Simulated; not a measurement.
Chalcopyrite ZnSiP2: PBE at its full settings (plane-wave cutoff 520 eV, 10×10×10 k mesh, Fermi–Dirac smearing 0.01 eV, scalar-relativistic PAW data made under PBE) and at cheaper ones, in a cell of 8 atoms with Γ-centred meshes.

```csv
level and setting,lattice parameter a (Å),c axis length (Å),bulk modulus B0 (GPa),band gap (eV)
PBE,5.418,10.540,84.3,1.36
PBE (250 eV cutoff),5.437,10.537,81.1,1.40
PBE (300 eV cutoff),5.422,10.539,83.4,1.37
PBE (Γ point alone),6.106,6.184,132,0.00
PBE (2×2×2 k mesh),5.436,10.480,85.4,1.29
PBE (4×4×4 k mesh),5.419,10.536,84.4,1.35
PBE (4×4×4 k mesh and 300 eV cutoff),5.422,10.535,85.2,1.37
PBE (6×6×6 k mesh),5.418,10.540,84.3,1.36
PBE (Fermi-Dirac smearing of 0.3 eV),5.419,10.540,83.7,1.36
```

Largest shifts from the full settings: lattice constant a +12.7 % (PBE (Γ point alone)), against a difference of +0.35 % of the full result from the reference 5.399 Å (measured, 293 K, not corrected to a static lattice; as tabulated in Martinez et al. (2015), arXiv:1506.05371); lattice parameter c -41 % (PBE (Γ point alone)), against a difference of +0.86 % of the full result from the reference 10.450 Å (measured, 293 K, not corrected to a static lattice; as tabulated in Martinez et al. (2015), arXiv:1506.05371); bulk modulus +57 % (PBE (Γ point alone)); band gap -1.36 eV (PBE (Γ point alone)), against a difference of -0.74 eV of the full result from the reference 2.1 eV (measured, temperature not stated, not corrected to a static lattice, single crystal, optical, our sources range from 2.07 to 2.30; as tabulated in Martinez et al. (2015), arXiv:1506.05371).

The full settings aren't shown to be converged themselves.

Each row is at its own relaxed cell, so a gap follows the cell too. With the Γ point alone, the cell collapsed in relaxation to a much denser structure without a gap, with c close to a instead of about twice a. That row's shifts therefore compare two different structures, and its bulk modulus and gap aren't those of ordinary chalcopyrite ZnSiP2.

Band edges were searched off the SCF mesh.

A gap of zero means that the bands touch or overlap. Density-functional gaps are differences of (generalised) Kohn–Sham levels.

The program's density-functional and Hartree–Fock values are scalar-relativistic unless marked +SOC, with PAW data made under PBE.

Run with cheap settings on purpose, which may leave them unconverged: PBE (250 eV cutoff), PBE (2×2×2 k mesh), PBE (300 eV cutoff), PBE (4×4×4 k mesh and 300 eV cutoff), PBE (4×4×4 k mesh), PBE (6×6×6 k mesh), PBE (Fermi-Dirac smearing of 0.3 eV), PBE (Γ point alone).

The program is a quantum-chemistry and plane-wave code.
